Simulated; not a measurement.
# SiNH2 (quartet): wave-function methods side by side at distance Si1–N2 = 4.869 Å, cc-pVDZ

How much of the correlation energy of SiNH2 (quartet) does each wave-function method recover here?

Method: cc-pVDZ, core rule «outside noble gas», up to 6 orbitals frozen; program: unnamed code, Gaussian basis.

The runs, in order: UHF; CCSD(T) on ROHF; CCSD(T) on UHF; BCCD(T) on ROHF; CISD; CCSDT(Q) on ROHF; CCSDT(Q) on UHF; CASSCF and MRCISD+Q, 5 electrons in 5 orbitals; CASSCF and NEVPT2, 5 electrons in 5 orbitals; CASSCF and MRCISD+Q, 11 electrons in 10 orbitals; CASSCF and NEVPT2, 11 electrons in 10 orbitals.

19 further runs of the same task are left out: 1 for a mislabelled method, 10 that didn't finish, 8 set aside as unsound or not needed.

### Step 1. The system

The geometry derives from a PBE0/def2-TZVP stationary point (not a proven minimum). One bond is set to the value named and the two fragments are kept rigid.

4 atoms, charge 0, spin multiplicity 4.

Atoms are counted from 1 here; the program's logs count them from 0.

Bond lengths: Si1–H3 1.470 Å, Si1–H4 1.470 Å. Angles: H3–Si1–H4 124.6°.

In the tables R marks a restricted open-shell determinant and U an unrestricted one; 'valence' is the active space of 11 electrons in 10 orbitals; 'pair' is the active space of 5 electrons in 5 orbitals; energies count from the table's Hartree-Fock row.

### Step 2. UHF

in.yaml

```yaml
crystal:
  periodic: [false, false, false]
  atoms:
    - {symbol: Si, position_ang: [0.000000, 0.000000, 1.514942]}
    - {symbol: N, position_ang: [0.000000, 0.000000, -3.354058]}
    - {symbol: H, position_ang: [0.000000, 1.301958, 2.198247]}
    - {symbol: H, position_ang: [0.000000, -1.301958, 2.198247]}
basis:
  gaussian: {orbitals: cc-pVDZ}
magnetization: {spin_polarized: true, initial_magnetization: 3}
hamiltonian: {xc: hf}
output: {orbitals: {seedname: orbitals}}
```

Run with:

```sh
dft run in.yaml --threads 1 --pin off --events-out ev --progress --plain --max-ram 2393MiB
```

Output:

```text
Functional definition: HF
  name "HF"
  cite "Fock, Z. Phys. 61, 126 (1930) doi:10.1007/BF01340294"
  parent pbe
  exchange = exact_x
  correlation = 0
407 factors; integrals over basis functions are off by at most 1.2e-3 eV
mean field evaluation 1: about -9370.1132 eV, gradient 8.5e0 eV
mean field evaluation 2: about -9370.1296 eV, gradient 8.6e0 eV
mean field evaluation 4: about -9371.1393 eV, gradient 5.6e-1 eV
mean field evaluation 8: about -9371.1517 eV, gradient 6.8e-2 eV
mean field evaluation 16: about -9371.2891 eV, gradient 9.6e-1 eV
mean field evaluation 32: about -9371.1519 eV, gradient 4.8e-3 eV
mean field evaluation 64: about -9371.1941 eV, gradient 1.2e0 eV
mean field evaluation 96: about -9370.9479 eV, gradient 5.0e-1 eV
mean field evaluation 128: about -9371.4584 eV, gradient 1.0e0 eV
mean field evaluation 160: about -9371.1519 eV, gradient 1.9e-3 eV
mean field -9371.57630480 eV, -344.3990769187 hartree, gradient 2.7e-5 eV, S^2 4.488835; 8 other end points of the search recorded, 0 dependent functions left out
reference -9371.57630480 eV, -344.3990769187 hartree; 13, 10 occupied and 29, 32 virtual orbitals, 407 factors
Total energy: -9371.57630480 eV, -344.3990769187 hartree
```

Run time: 0.66 s. Hardware: 1 thread of Intel Xeon 6975P-C, shared host.

From the report: ⟨S²⟩ of the determinant 4.489 (pure quartet: 3.75). The determinant is far from a pure spin state, so its energy mixes those of several spin states (harmless only where they are near-degenerate, as at dissociation).

### Step 3. CCSD(T) on ROHF

in.yaml: that of step 2 with these lines changed.

```diff
@@ -9,4 +9,4 @@
   gaussian: {orbitals: cc-pVDZ}
-magnetization: {spin_polarized: true, initial_magnetization: 3}
-hamiltonian: {xc: hf}
-output: {orbitals: {seedname: orbitals}}
+magnetization: {spin_polarized: false, initial_magnetization: 3}
+correlation: {method: ccsd_t, electrons: outside_noble_gas}
+output: {forces: true}
```

Launched as before.

Output, cut to the lines that bear on the results:

```text
Functional definition: HF
  name "HF"
  cite "Fock, Z. Phys. 61, 126 (1930) doi:10.1007/BF01340294"
  parent pbe
[...]
407 factors; integrals over basis functions are off by at most 1.2e-3 eV
[...]
mean field -9371.07832014 eV, -344.3807763202 hartree, gradient 7.0e-6 eV, S^2 3.750000; 7 other end points of the search recorded, 0 dependent functions left out
[...]
determinant -9371.07832014 eV, -344.3807763202 hartree, with singles and doubles -9376.69466004 eV, -344.5871730045 hartree
determinant -9367.71768608 eV, -344.2572752964 hartree, with singles and doubles -9373.43578454 eV, -344.4674115387 hartree
determinant -9367.71644700 eV, -344.2572297610 hartree, with singles and doubles -9373.43586572 eV, -344.4674145222 hartree
determinant -9367.71285690 eV, -344.2570978271 hartree, with singles and doubles -9373.44374216 eV, -344.4677039762 hartree
[...]
6 core orbitals not correlated: weight in the atoms' cores, before any rotation towards them, 1.000 or more for the frozen orbitals, at most 0.000 for the correlated occupied ones
reference -9371.07832014 eV, -344.3807763202 hartree; 7, 4 occupied and 29, 32 virtual orbitals, 407 factors
second order -4.33465633 eV of doubles, -0.04700040 eV of singles
cycle   1  -5.61657660 eV  change   -2.4e-4 eV  update   7.2e-4
[...]
cycle   9  -5.61692370 eV  change    3.2e-6 eV  update   7.6e-7
perturbative correction -0.08277295 eV, -0.0030418498 hartree
[...]
Total energy: -9376.77801679 eV, -344.5902363087 hartree
Atom 0 at     0.000000     0.000000     1.514942 Å, force     0.000000     0.000000    -3.541796 eV/Å
Atom 1 at     0.000000     0.000000    -3.354058 Å, force    -0.000000    -0.000000     0.002971 eV/Å
Atom 2 at     0.000000     1.301958     2.198247 Å, force     0.000000     0.197194     1.769412 eV/Å
Atom 3 at     0.000000    -1.301958     2.198247 Å, force    -0.000000    -0.197194     1.769412 eV/Å
Dipole moment:    -0.000000     0.000000     0.250826 e Å
```

Run time: 4.7 s. Hardware: 1 thread of Intel Xeon 6975P-C, shared host.

From the report: correlation -5.6997 eV; T1 0.013; largest double amplitude 0.14.

### Step 4. CCSD(T) on UHF

in.yaml: that of step 3 with these lines changed.

```diff
@@ -9,3 +9,3 @@
   gaussian: {orbitals: cc-pVDZ}
-magnetization: {spin_polarized: false, initial_magnetization: 3}
+magnetization: {spin_polarized: true, initial_magnetization: 3}
 correlation: {method: ccsd_t, electrons: outside_noble_gas}
```

Launched as before.

Output, cut to the lines that bear on the results:

```text
Functional definition: HF
  name "HF"
  cite "Fock, Z. Phys. 61, 126 (1930) doi:10.1007/BF01340294"
  parent pbe
[...]
407 factors; integrals over basis functions are off by at most 1.2e-3 eV
[...]
mean field -9371.57630480 eV, -344.3990769187 hartree, gradient 1.3e-6 eV, S^2 4.488835; 26 other end points of the search recorded, 0 dependent functions left out
determinant -9371.57630480 eV, -344.3990769187 hartree, with singles and doubles -9376.66702986 eV, -344.5861576142 hartree
determinant -9370.89732685 eV, -344.3741249395 hartree, with singles and doubles -9376.18426540 eV, -344.5684163474 hartree
determinant -9370.89565892 eV, -344.3740636439 hartree, with singles and doubles -9376.18321789 eV, -344.5683778524 hartree
determinant -9369.98961304 eV, -344.3407670723 hartree, with singles and doubles -9375.54207506 eV, -344.5448162877 hartree
[...]
reference -9371.57630480 eV, -344.3990769187 hartree; 7, 4 occupied and 29, 32 virtual orbitals, 407 factors
second order -3.96825001 eV of doubles, -0.00000000 eV of singles
cycle   1  -5.11746904 eV  change    3.6e-6 eV  update   4.0e-6
[...]
cycle   7  -5.11746785 eV  change   -6.6e-8 eV  update   3.6e-7
perturbative correction -0.07066809 eV, -0.0025970044 hartree
[...]
WARN: the results are in doubt because the forces break the atoms' symmetry
Total energy: -9376.76444074 eV, -344.5897373980 hartree
Atom 0 at     0.000000     0.000000     1.514942 Å, force     0.001947     0.000000    -3.331620 eV/Å
Atom 1 at     0.000000     0.000000    -3.354058 Å, force    -0.000239    -0.000000     0.003113 eV/Å
Atom 2 at     0.000000     1.301958     2.198247 Å, force    -0.000854     0.199068     1.664253 eV/Å
Atom 3 at     0.000000    -1.301958     2.198247 Å, force    -0.000854    -0.199068     1.664253 eV/Å
Dipole moment:    -0.000087    -0.000000     0.233579 e Å
In doubt: the forces break the atoms' symmetry
```

Wall time 8 s (1 thread of Intel Xeon 6975P-C, shared host).

From the report: ⟨S²⟩ of the determinant 4.489 (pure quartet: 3.75); correlation -5.1881 eV; T1 0.060; largest double amplitude 0.08. The determinant is far from a pure spin state, so its energy mixes those of several spin states (harmless only where they are near-degenerate, as at dissociation). The program marks this result as in doubt; its last lines say why.

### Step 5. BCCD(T) on ROHF

in.yaml: that of step 4 with these lines changed.

```diff
@@ -9,4 +9,3 @@
   gaussian: {orbitals: cc-pVDZ}
-magnetization: {spin_polarized: true, initial_magnetization: 3}
-correlation: {method: ccsd_t, electrons: outside_noble_gas}
-output: {forces: true}
+magnetization: {spin_polarized: false, initial_magnetization: 3}
+correlation: {method: bccd_t, electrons: outside_noble_gas}
```

The command is unchanged.

Output, cut to the lines that bear on the results:

```text
Functional definition: HF
  name "HF"
  cite "Fock, Z. Phys. 61, 126 (1930) doi:10.1007/BF01340294"
  parent pbe
[...]
407 factors; integrals over basis functions are off by at most 1.2e-3 eV
[...]
mean field -9371.07832014 eV, -344.3807763202 hartree, gradient 7.0e-6 eV, S^2 3.750000; 7 other end points of the search recorded, 0 dependent functions left out
[...]
determinant -9371.07832014 eV, -344.3807763202 hartree, with singles and doubles -9376.69466004 eV, -344.5871730045 hartree
determinant -9367.71768608 eV, -344.2572752964 hartree, with singles and doubles -9373.43578454 eV, -344.4674115387 hartree
determinant -9367.71644700 eV, -344.2572297610 hartree, with singles and doubles -9373.43586572 eV, -344.4674145222 hartree
determinant -9367.71285690 eV, -344.2570978271 hartree, with singles and doubles -9373.44374216 eV, -344.4677039762 hartree
[...]
determinant -9367.71017703 eV, -344.2569993437 hartree, with singles and doubles -9373.44464773 eV, -344.4677372552 hartree
determinant -9367.70997098 eV, -344.2569917718 hartree, with singles and doubles -9373.43357450 eV, -344.4673303213 hartree
determinant -9367.61340519 eV, -344.2534430444 hartree, with singles and doubles -9373.17741628 eV, -344.4579166806 hartree
unrestricted determinant -9371.57630480 eV, -344.3990769187 hartree, S^2 4.4888
6 core orbitals not correlated: weight in the atoms' cores, before any rotation towards them, 1.000 or more for the frozen orbitals, at most 0.000 for the correlated occupied ones
reference -9371.07832014 eV, -344.3807763202 hartree; 7, 4 occupied and 29, 32 virtual orbitals, 407 factors
second order -4.33465633 eV of doubles, -0.04700040 eV of singles
cycle   1  -5.61568218 eV  change    6.6e-4 eV  update   2.2e-3
[...]
cycle   8  -5.61463391 eV  change   -8.0e-6 eV  update   5.5e-6
perturbative correction -0.08501012 eV, -0.0031240642 hartree
Total energy: -9376.77796417 eV, -344.5902343747 hartree
```

Wall time 3.8 s (1 thread of Intel Xeon 6975P-C, shared host).

From the report: correlation -5.6996 eV; largest double amplitude 0.14.

### Step 6. CISD

in.yaml: that of step 5 with these lines changed.

```diff
@@ -10,2 +10,2 @@
 magnetization: {spin_polarized: false, initial_magnetization: 3}
-correlation: {method: bccd_t, electrons: outside_noble_gas}
+correlation: {active_space: {ras: {orbitals: [4, 3, 29], electrons: 11, max_holes: 2, max_particles: 2}, fixed_orbitals: true}}
```

Same command.

Output:

```text
Functional definition: HF
  name "HF"
  cite "Fock, Z. Phys. 61, 126 (1930) doi:10.1007/BF01340294"
  parent pbe
  exchange = exact_x
  correlation = 0
407 factors; integrals over basis functions are off by at most 1.2e-3 eV
mean field evaluation 1: about -9361.7228 eV, gradient 2.1e1 eV
mean field evaluation 2: about -9361.7303 eV, gradient 2.1e1 eV
mean field evaluation 4: about -9362.0048 eV, gradient 2.1e1 eV
mean field evaluation 8: about -9367.3576 eV, gradient 8.7e0 eV
mean field evaluation 16: about -9367.7165 eV, gradient 3.0e-1 eV
mean field evaluation 32: about -9371.0783 eV, gradient 2.2e-6 eV
mean field evaluation 64: about -9367.7100 eV, gradient 1.1e-6 eV
mean field evaluation 96: about -9367.7075 eV, gradient 8.1e-1 eV
mean field evaluation 128: about -9362.0742 eV, gradient 9.1e-1 eV
mean field -9371.07832014 eV, -344.3807763202 hartree, gradient 5.7e-7 eV, S^2 3.750000; 4 other end points of the search recorded, 0 dependent functions left out
reference -9371.07832014 eV, -344.3807763202 hartree; 13, 10 occupied and 29, 32 virtual orbitals, 407 factors
state -9376.27350569 eV, -344.5716958678 hartree
Total energy: -9376.27350569 eV, -344.5716958678 hartree
```

Wall time 6 s (1 thread of Intel Xeon 6975P-C, shared host).

From the report: 46,287 determinants.

### Step 7. CCSDT(Q) on ROHF

in.yaml: that of step 6 with these lines changed.

```diff
@@ -10,2 +10,2 @@
 magnetization: {spin_polarized: false, initial_magnetization: 3}
-correlation: {active_space: {ras: {orbitals: [4, 3, 29], electrons: 11, max_holes: 2, max_particles: 2}, fixed_orbitals: true}}
+correlation: {method: ccsdt_q, electrons: outside_noble_gas}
```

The command is unchanged.

Output, cut to the lines that bear on the results:

```text
Functional definition: HF
  name "HF"
  cite "Fock, Z. Phys. 61, 126 (1930) doi:10.1007/BF01340294"
  parent pbe
[...]
731 factors; integrals over basis functions are off by at most 1.7e-7 eV
[...]
mean field -9371.07836841 eV, -344.3807780939 hartree, gradient 6.4e-6 eV, S^2 3.750000; 7 other end points of the search recorded, 0 dependent functions left out
[...]
determinant -9371.07836841 eV, -344.3807780939 hartree, with singles and doubles -9376.69470989 eV, -344.5871748365 hartree
determinant -9367.71773738 eV, -344.2572771816 hartree, with singles and doubles -9373.43577432 eV, -344.4674111635 hartree
determinant -9367.71649888 eV, -344.2572316676 hartree, with singles and doubles -9373.43584980 eV, -344.4674139372 hartree
determinant -9367.71290595 eV, -344.2570996297 hartree, with singles and doubles -9373.44376960 eV, -344.4677049845 hartree
[...]
determinant -9367.71022674 eV, -344.2570011706 hartree, with singles and doubles -9373.44467239 eV, -344.4677381614 hartree
determinant -9367.71000618 eV, -344.2569930651 hartree, with singles and doubles -9373.43359380 eV, -344.4673310308 hartree
determinant -9367.61342653 eV, -344.2534438286 hartree, with singles and doubles -9373.17744815 eV, -344.4579178517 hartree
unrestricted determinant -9371.57635054 eV, -344.3990785997 hartree, S^2 4.4888
6 core orbitals not correlated: weight in the atoms' cores, before any rotation towards them, 1.000 or more for the frozen orbitals, at most 0.000 for the correlated occupied ones
reference -9371.07836841 eV, -344.3807780939 hartree; 7, 4 occupied and 29, 32 virtual orbitals, 731 factors
second order -4.33468964 eV of doubles, -0.04700016 eV of singles
cycle   1  -5.26784599 eV  change   -8.9e-1 eV  update   7.4e-2
[...]
cycle  15  -5.72281758 eV  change    1.2e-6 eV  update   1.3e-6
perturbative correction -0.00387033 eV, -0.0001422320 hartree
Total energy: -9376.80505631 eV, -344.5912299928 hartree
```

It took 14 s on 1 thread of Intel Xeon 6975P-C, shared host; peak memory 0.32 GiB.

From the report: correlation -5.7267 eV; T1 0.013; largest double amplitude 0.17.

### Step 8. CCSDT(Q) on UHF

in.yaml: that of step 7 with these lines changed.

```diff
@@ -9,3 +9,3 @@
   gaussian: {orbitals: cc-pVDZ}
-magnetization: {spin_polarized: false, initial_magnetization: 3}
+magnetization: {spin_polarized: true, initial_magnetization: 3}
 correlation: {method: ccsdt_q, electrons: outside_noble_gas}
```

The command is unchanged.

Output, cut to the lines that bear on the results:

```text
Functional definition: HF
  name "HF"
  cite "Fock, Z. Phys. 61, 126 (1930) doi:10.1007/BF01340294"
  parent pbe
[...]
731 factors; integrals over basis functions are off by at most 1.7e-7 eV
[...]
mean field -9371.57635054 eV, -344.3990785997 hartree, gradient 1.3e-6 eV, S^2 4.488833; 24 other end points of the search recorded, 0 dependent functions left out
determinant -9371.57635054 eV, -344.3990785997 hartree, with singles and doubles -9376.66707311 eV, -344.5861592036 hartree
determinant -9370.89735550 eV, -344.3741259924 hartree, with singles and doubles -9376.18428578 eV, -344.5684170965 hartree
determinant -9370.89570641 eV, -344.3740653894 hartree, with singles and doubles -9376.18325232 eV, -344.5683791174 hartree
determinant -9369.98964837 eV, -344.3407683706 hartree, with singles and doubles -9375.54209410 eV, -344.5448169876 hartree
[...]
determinant -9370.89570641 eV, -344.3740653894 hartree, with singles and doubles -9376.20313585 eV, -344.5691098239 hartree
determinant -9371.15197054 eV, -344.3834829225 hartree, with singles and doubles -9376.69663985 eV, -344.5872457611 hartree
determinant -9371.15197054 eV, -344.3834829225 hartree, with singles and doubles -9376.69725652 eV, -344.5872684236 hartree
6 core orbitals not correlated: weight in the atoms' cores, before any rotation towards them, 1.000 or more for the frozen orbitals, at most 0.000 for the correlated occupied ones
reference -9371.57635054 eV, -344.3990785997 hartree; 7, 4 occupied and 29, 32 virtual orbitals, 731 factors
second order -3.96826995 eV of doubles, -0.00000000 eV of singles
cycle   1  -4.77243177 eV  change   -8.0e-1 eV  update   6.6e-2
[...]
cycle  61  -5.22481602 eV  change    1.5e-8 eV  update   1.2e-6
perturbative correction -0.00498021 eV, -0.0001830194 hartree
Total energy: -9376.80614677 eV, -344.5912700662 hartree
```

Run time: 32 s. Hardware: 1 thread of Intel Xeon 6975P-C, shared host; peak memory 0.36 GiB.

From the report: ⟨S²⟩ of the determinant 4.489 (pure quartet: 3.75); correlation -5.2298 eV; T1 0.116; largest double amplitude 0.24. The determinant is far from a pure spin state, so its energy mixes those of several spin states (harmless only where they are near-degenerate, as at dissociation).

### Step 9. CASSCF and MRCISD+Q, 5 electrons in 5 orbitals

in.yaml: that of step 8 with these lines changed.

```diff
@@ -9,3 +9,3 @@
   gaussian: {orbitals: cc-pVDZ}
-magnetization: {spin_polarized: true, initial_magnetization: 3}
-correlation: {method: ccsdt_q, electrons: outside_noble_gas}
+magnetization: {spin_polarized: false, initial_magnetization: 3}
+correlation: {method: fic_mrcisd_q, electrons: outside_noble_gas, active_space: {window: {electrons: 5, orbitals: 5}}}
```

Launched as before.

Output, cut to the lines that bear on the results:

```text
Functional definition: HF
  name "HF"
  cite "Fock, Z. Phys. 61, 126 (1930) doi:10.1007/BF01340294"
  parent pbe
[...]
407 factors; integrals over basis functions are off by at most 1.2e-3 eV
[...]
mean field -9371.07832014 eV, -344.3807763202 hartree, gradient 5.7e-7 eV, S^2 3.750000; 4 other end points of the search recorded, 0 dependent functions left out
reference -9371.07832014 eV, -344.3807763202 hartree; 13, 10 occupied and 29, 32 virtual orbitals, 407 factors
state -9371.66736988 eV, -344.4024234989 hartree
contracted CI cycle   1: correlation 0.00000000 eV, 0.0000000000 hartree, residual 1.83e1 eV
contracted CI cycle   2: correlation -4.66177962 eV, -0.1713172411 hartree, residual 2.08e0 eV
contracted CI cycle   3: correlation -4.75086129 eV, -0.1745909323 hartree, residual 6.04e-1 eV
[...]
state -9371.52757001 eV, -344.3972859483 hartree
contracted CI cycle   1: correlation 0.00000000 eV, 0.0000000000 hartree, residual 1.82e1 eV
contracted CI cycle   2: correlation -4.68436445 eV, -0.1721472183 hartree, residual 1.83e0 eV
contracted CI cycle   3: correlation -4.75251649 eV, -0.1746517597 hartree, residual 4.38e-1 eV
contracted CI cycle   4: correlation -4.75657976 eV, -0.1748010820 hartree, residual 1.07e-1 eV
contracted CI cycle   5: correlation -4.75684458 eV, -0.1748108140 hartree, residual 3.50e-2 eV
contracted CI cycle   6: correlation -4.75686705 eV, -0.1748116399 hartree, residual 1.07e-2 eV
contracted CI cycle   7: correlation -4.75686927 eV, -0.1748117213 hartree, residual 3.35e-3 eV
contracted CI cycle   8: correlation -4.75686948 eV, -0.1748117290 hartree, residual 1.10e-3 eV
state -9371.52757001 eV, -344.3972859483 hartree; corrected -9376.68078825 eV, -344.5866632256 hartree
state -9371.66736988 eV, -344.4024234989 hartree; corrected -9376.82166647 eV, -344.5918404046 hartree
Total energy: -9376.82166647 eV, -344.5918404046 hartree
```

Wall time 2.4 s (1 thread of Intel Xeon 6975P-C, shared host).

From the report: 8 determinants; active occupations 1.88, 1.00, 1.00, 1.00, 0.12.

### Step 10. CASSCF and NEVPT2, 5 electrons in 5 orbitals

in.yaml: that of step 9 with these lines changed.

```diff
@@ -10,2 +10,2 @@
 magnetization: {spin_polarized: false, initial_magnetization: 3}
-correlation: {method: fic_mrcisd_q, electrons: outside_noble_gas, active_space: {window: {electrons: 5, orbitals: 5}}}
+correlation: {method: sc_nevpt2, electrons: outside_noble_gas, active_space: {window: {electrons: 5, orbitals: 5}}}
```

Launched as before.

Output, cut to the lines that bear on the results:

```text
Functional definition: HF
  name "HF"
  cite "Fock, Z. Phys. 61, 126 (1930) doi:10.1007/BF01340294"
  parent pbe
[...]
407 factors; integrals over basis functions are off by at most 1.2e-3 eV
[...]
mean field -9371.07832014 eV, -344.3807763202 hartree, gradient 5.7e-7 eV, S^2 3.750000; 4 other end points of the search recorded, 0 dependent functions left out
reference -9371.07832014 eV, -344.3807763202 hartree; 13, 10 occupied and 29, 32 virtual orbitals, 407 factors
state -9371.66736988 eV, -344.4024234989 hartree
state -9371.66736988 eV, -344.4024234989 hartree; corrected -9375.61660228 eV, -344.5475551125 hartree
state -9371.52757001 eV, -344.3972859483 hartree
state -9371.52757001 eV, -344.3972859483 hartree; corrected -9375.53970857 eV, -344.5447293209 hartree
state -9371.66736988 eV, -344.4024234989 hartree; corrected -9375.61660228 eV, -344.5475551125 hartree
Total energy: -9375.61660228 eV, -344.5475551125 hartree
```

Run time: 1.4 s. Hardware: 1 thread of Intel Xeon 6975P-C, shared host.

From the report: 8 determinants; active occupations 1.88, 1.00, 1.00, 1.00, 0.12.

[end of part 1 of 2]
